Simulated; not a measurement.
# C2H4N2O: a spread of methods and bases

Aim: run C2H4N2O under a spread of inputs, and see what each costs and gives.

Program: an electronic-structure code, Gaussian basis. Level of theory: the settings change from run to run. These are calculated values, not measurements.

### Step 1. The geometry

The geometry comes from an earlier relaxation with PBE0-D4 in a triple-zeta def2 set; it is a stationary point, not always the lowest conformer.

SMILES `OC1=NCN1`, 9 atoms, charge 0, spin multiplicity 1.

Atoms are counted from 1 here; the program's logs count them from 0.

Bond lengths: O1–C2 1.322 Å, O1–H6 0.966 Å, C2–N3 1.286 Å, C2–N5 1.383 Å, N3–C4 1.478 Å, C4–N5 1.490 Å, C4–H7 1.091 Å, C4–H8 1.092 Å, N5–H9 1.012 Å. Angles: C2–O1–H6 107.5°, O1–C2–N3 132.0°, O1–C2–N5 124.7°, N3–C2–N5 103.3°, C2–N3–C4 85.2°, N3–C4–N5 89.7°, N3–C4–H7 114.4°, N3–C4–H8 113.4°, N5–C4–H7 112.8°, N5–C4–H8 113.8°, H7–C4–H8 111.3°, C2–N5–C4 81.4°, C2–N5–H9 119.6°, C4–N5–H9 120.4°.

### Step 2. B2PLYP/ANO-RCC-VTZP

Set apart from the defaults: high accuracy, the search for lower states set to off.

in.yaml reads:

```yaml
crystal:
  periodic: [false, false, false]
  atoms:
    - {symbol: O, position_ang: [-0.604275, 1.915404, -0.170001]}
    - {symbol: C, position_ang: [-0.140574, 0.677208, -0.173962]}
    - {symbol: N, position_ang: [0.126389, -0.137582, -1.131914]}
    - {symbol: C, position_ang: [0.448231, -1.099033, -0.057042]}
    - {symbol: N, position_ang: [0.235786, -0.026970, 0.955489]}
    - {symbol: H, position_ang: [-0.756945, 2.170744, -1.088745]}
    - {symbol: H, position_ang: [1.475354, -1.467117, -0.075184]}
    - {symbol: H, position_ang: [-0.266427, -1.921313, 0.016363]}
    - {symbol: H, position_ang: [-0.429138, -0.157541, 1.707794]}
basis:
  gaussian: {orbitals: ANO-RCC-VTZP}
hamiltonian: {xc: {name: B2PLYP}}
accuracy: high
scf: {lower_state_search: off}
output: {forces: true}
```

The run is started by

```console
> dft run in.yaml --threads 2 --pin off --events-out ev --progress --plain --max-ram 4352MiB
```

The log of the run, shortened:

```text
Functional definition: B2PLYP
  name "B2PLYP"
  cite "Grimme, J. Chem. Phys. 124, 034108 (2006) doi:10.1063/1.2148954"
  cite "Becke, Phys. Rev. A 38, 3098 (1988) doi:10.1103/PhysRevA.38.3098"
  cite "Lee, Yang & Parr, Phys. Rev. B 37, 785 (1988) doi:10.1103/PhysRevB.37.785"
[...]
4011 factors; integrals over basis functions are off by at most 3.0e-9 eV
[...]
mean field -7157.80037584 eV, -263.0443120809 hartree, gradient 2.6e-8 eV, S^2 0.000000; 0 other end points of the search recorded, 0 dependent functions left out
5 core orbitals not correlated: weight in the atoms' cores, before any rotation towards them, 1.000 or more for the frozen orbitals, at most 0.000 for the correlated occupied ones
reference -7157.80040581 eV, -263.0443131822 hartree; 14, 14 occupied and 187, 187 virtual orbitals, 4011 factors
second order -31.93127881 eV of doubles, -0.00000000 eV of singles
[...]
Total energy: -7166.42185109 eV, -263.3611454524 hartree
Relativity: scalar
Atom 0 at    -0.604275     1.915404    -0.170001 Å, force    -0.127254     0.363897    -0.011417 eV/Å
Atom 1 at    -0.140574     0.677208    -0.173962 Å, force    -0.042947     0.039542     0.010801 eV/Å
Atom 2 at     0.126389    -0.137582    -1.131914 Å, force     0.016850    -0.032074    -0.438020 eV/Å
Atom 3 at     0.448231    -1.099033    -0.057042 Å, force     0.179646    -0.630231     0.036265 eV/Å
Atom 4 at     0.235786    -0.026970     0.955489 Å, force     0.004348     0.063168     0.448012 eV/Å
Atom 5 at    -0.756945     2.170744    -1.088745 Å, force    -0.008037     0.014744     0.011719 eV/Å
Atom 6 at     1.475354    -1.467117    -0.075184 Å, force    -0.134027     0.058015    -0.006422 eV/Å
Atom 7 at    -0.266427    -1.921313     0.016363 Å, force     0.082863     0.111924    -0.015558 eV/Å
Atom 8 at    -0.429138    -0.157541     1.707794 Å, force     0.028557     0.011015    -0.035380 eV/Å
Dipole moment:    -0.244336    -0.072883     0.233391 e Å
Checks for a lower state left out: starts, cluster_reference, orbital_swaps, neighbouring_geometries, increment
```

Wall time 5.3 min (2 threads of Arm Neoverse V1, shared host); peak memory 1.6 GiB.

Largest force 0.656 eV/Å, dipole 1.66 D.

### Step 3. B2PLYP/cc-pVTZ-DK

This run has density fitting with cc-pVTZ-jkfit.

in.yaml: that of step 2 with these lines changed.

```diff
@@ -13,6 +13,4 @@
 basis:
-  gaussian: {orbitals: ANO-RCC-VTZP}
+  gaussian: {orbitals: cc-pVTZ-DK, fitting: {mean_field: cc-pVTZ-jkfit}}
 hamiltonian: {xc: {name: B2PLYP}}
-accuracy: high
-scf: {lower_state_search: off}
 output: {forces: true}
```

Launched as before.

The log of the run, shortened:

```text
Functional definition: B2PLYP
  name "B2PLYP"
  cite "Grimme, J. Chem. Phys. 124, 034108 (2006) doi:10.1063/1.2148954"
  cite "Becke, Phys. Rev. A 38, 3098 (1988) doi:10.1103/PhysRevA.38.3098"
  cite "Lee, Yang & Parr, Phys. Rev. B 37, 785 (1988) doi:10.1103/PhysRevB.37.785"
[...]
515 factors; integrals over basis functions are off by at most 6.9e-1 eV
[...]
mean field -7157.21565677 eV, -263.0228240514 hartree, gradient 3.3e-6 eV, S^2 0.000000; 0 other end points of the search recorded, 0 dependent functions left out
5 core orbitals not correlated: weight in the atoms' cores, before any rotation towards them, 1.000 or more for the frozen orbitals, at most 0.000 for the correlated occupied ones
reference -7157.21579349 eV, -263.0228290757 hartree; 14, 14 occupied and 187, 187 virtual orbitals, 515 factors
second order -31.70042803 eV of doubles, -0.00000000 eV of singles
[...]
Total energy: -7165.77490906 eV, -263.3373707712 hartree
Relativity: scalar
Atom 0 at    -0.604275     1.915404    -0.170001 Å, force    -0.139422     0.393282     0.035022 eV/Å
Atom 1 at    -0.140574     0.677208    -0.173962 Å, force    -0.056858     0.035581    -0.014242 eV/Å
Atom 2 at     0.126389    -0.137582    -1.131914 Å, force     0.021126    -0.040816    -0.485821 eV/Å
Atom 3 at     0.448231    -1.099033    -0.057042 Å, force     0.152743    -0.597834     0.040106 eV/Å
Atom 4 at     0.235786    -0.026970     0.955489 Å, force     0.055734     0.071956     0.493736 eV/Å
Atom 5 at    -0.756945     2.170744    -1.088745 Å, force     0.000746    -0.007838    -0.007702 eV/Å
Atom 6 at     1.475354    -1.467117    -0.075184 Å, force    -0.129147     0.043642    -0.003306 eV/Å
Atom 7 at    -0.266427    -1.921313     0.016363 Å, force     0.087458     0.100193    -0.012423 eV/Å
Atom 8 at    -0.429138    -0.157541     1.707794 Å, force     0.007620     0.001834    -0.045371 eV/Å
Dipole moment:    -0.250837    -0.053811     0.233711 e Å
```

Wall time 11 s (2 threads of Arm Neoverse V1, shared host); peak memory 0.53 GiB.

Largest force 0.618 eV/Å, dipole 1.67 D.

### Step 4. B2GP-PLYP/cc-pVTZ

Set apart from the defaults: density fitting with cc-pVTZ-jkfit.

in.yaml: that of step 3 with these lines changed.

```diff
@@ -13,4 +13,4 @@
 basis:
-  gaussian: {orbitals: cc-pVTZ-DK, fitting: {mean_field: cc-pVTZ-jkfit}}
-hamiltonian: {xc: {name: B2PLYP}}
+  gaussian: {orbitals: cc-pVTZ, fitting: {mean_field: cc-pVTZ-jkfit}}
+hamiltonian: {xc: {name: B2GP-PLYP}}
 output: {forces: true}
```

Same command.

The log of the run, shortened:

```text
Functional definition: B2GP-PLYP
  name "B2GP-PLYP"
  cite "Karton, Tarnopolsky, Lamère, Schatz & Martin, J. Phys. Chem. A 112, 12868 (2008) doi:10.1021/jp801805p"
  cite "Becke, Phys. Rev. A 38, 3098 (1988) doi:10.1103/PhysRevA.38.3098"
  cite "Lee, Yang & Parr, Phys. Rev. B 37, 785 (1988) doi:10.1103/PhysRevB.37.785"
[...]
515 factors; integrals over basis functions are off by at most 6.9e-1 eV
[...]
mean field -7149.76561863 eV, -262.7490401996 hartree, gradient 1.5e-6 eV, S^2 0.000000; 0 other end points of the search recorded, 0 dependent functions left out
5 core orbitals not correlated: weight in the atoms' cores, before any rotation towards them, 1.000 or more for the frozen orbitals, at most 0.000 for the correlated occupied ones
reference -7149.76571970 eV, -262.7490439138 hartree; 14, 14 occupied and 187, 187 virtual orbitals, 515 factors
second order -30.04551775 eV of doubles, -0.00000000 eV of singles
[...]
Total energy: -7160.58210609 eV, -263.1465387821 hartree
Atom 0 at    -0.604275     1.915404    -0.170001 Å, force    -0.100856     0.267210    -0.076461 eV/Å
Atom 1 at    -0.140574     0.677208    -0.173962 Å, force    -0.038434     0.000115    -0.043854 eV/Å
Atom 2 at     0.126389    -0.137582    -1.131914 Å, force     0.001377     0.005736    -0.292661 eV/Å
Atom 3 at     0.448231    -1.099033    -0.057042 Å, force     0.131984    -0.508436     0.042267 eV/Å
Atom 4 at     0.235786    -0.026970     0.955489 Å, force    -0.011645     0.044341     0.402277 eV/Å
Atom 5 at    -0.756945     2.170744    -1.088745 Å, force     0.021017    -0.043335     0.104798 eV/Å
Atom 6 at     1.475354    -1.467117    -0.075184 Å, force    -0.184185     0.069400    -0.003318 eV/Å
Atom 7 at    -0.266427    -1.921313     0.016363 Å, force     0.120635     0.149114    -0.017452 eV/Å
Atom 8 at    -0.429138    -0.157541     1.707794 Å, force     0.060108     0.015855    -0.115596 eV/Å
Dipole moment:    -0.252267    -0.057636     0.233300 e Å
```

It took 11 s on 2 threads of Arm Neoverse V1, shared host; peak memory 0.52 GiB.

Largest force 0.527 eV/Å, dipole 1.67 D.

### Step 5. revPBE/x2c-TZVPPall

in.yaml: that of step 4 with these lines changed.

```diff
@@ -13,4 +13,4 @@
 basis:
-  gaussian: {orbitals: cc-pVTZ, fitting: {mean_field: cc-pVTZ-jkfit}}
-hamiltonian: {xc: {name: B2GP-PLYP}}
+  gaussian: {orbitals: x2c-TZVPPall}
+hamiltonian: {xc: {name: revPBE}}
 output: {forces: true}
```

Same command.

The log of the run, shortened:

```text
Functional definition: revPBE
  name "revPBE"
  cite "Zhang & Yang, Phys. Rev. Lett. 80, 890 (1998) doi:10.1103/PhysRevLett.80.890"
  cite "Perdew, Burke & Ernzerhof, Phys. Rev. Lett. 77, 3865 (1996) doi:10.1103/PhysRevLett.77.3865"
[...]
1057 factors; their error is unknown
[...]
mean field -7169.64962332 eV, -263.4797638940 hartree, gradient 3.7e-5 eV, S^2 0.000000; 0 other end points of the search recorded, 0 dependent functions left out
[...]
reference -7169.64966597 eV, -263.4797654614 hartree; 19, 19 occupied and 192, 192 virtual orbitals, 1057 factors
Total energy: -7169.64966597 eV, -263.4797654614 hartree
Relativity: scalar
Atom 0 at    -0.604275     1.915404    -0.170001 Å, force    -0.287346     0.871783     0.451913 eV/Å
Atom 1 at    -0.140574     0.677208    -0.173962 Å, force    -0.134482     0.180944     0.267703 eV/Å
Atom 2 at     0.126389    -0.137582    -1.131914 Å, force     0.177014    -0.432813    -1.385457 eV/Å
Atom 3 at     0.448231    -1.099033    -0.057042 Å, force     0.083175    -0.441711     0.017100 eV/Å
Atom 4 at     0.235786    -0.026970     0.955489 Å, force     0.380174     0.105558     0.741600 eV/Å
Atom 5 at    -0.756945     2.170744    -1.088745 Å, force    -0.070674     0.118953    -0.424193 eV/Å
Atom 6 at     1.475354    -1.467117    -0.075184 Å, force     0.254609    -0.113141    -0.003852 eV/Å
Atom 7 at    -0.266427    -1.921313     0.016363 Å, force    -0.160089    -0.220844     0.020663 eV/Å
Atom 8 at    -0.429138    -0.157541     1.707794 Å, force    -0.242381    -0.068729     0.314522 eV/Å
Dipole moment:    -0.247903    -0.034550     0.239849 e Å
```

Wall time 3.4 s (2 threads of Arm Neoverse V1, shared host).

Largest force 1.462 eV/Å, dipole 1.67 D.

(Part 1 of 2 ends here.)
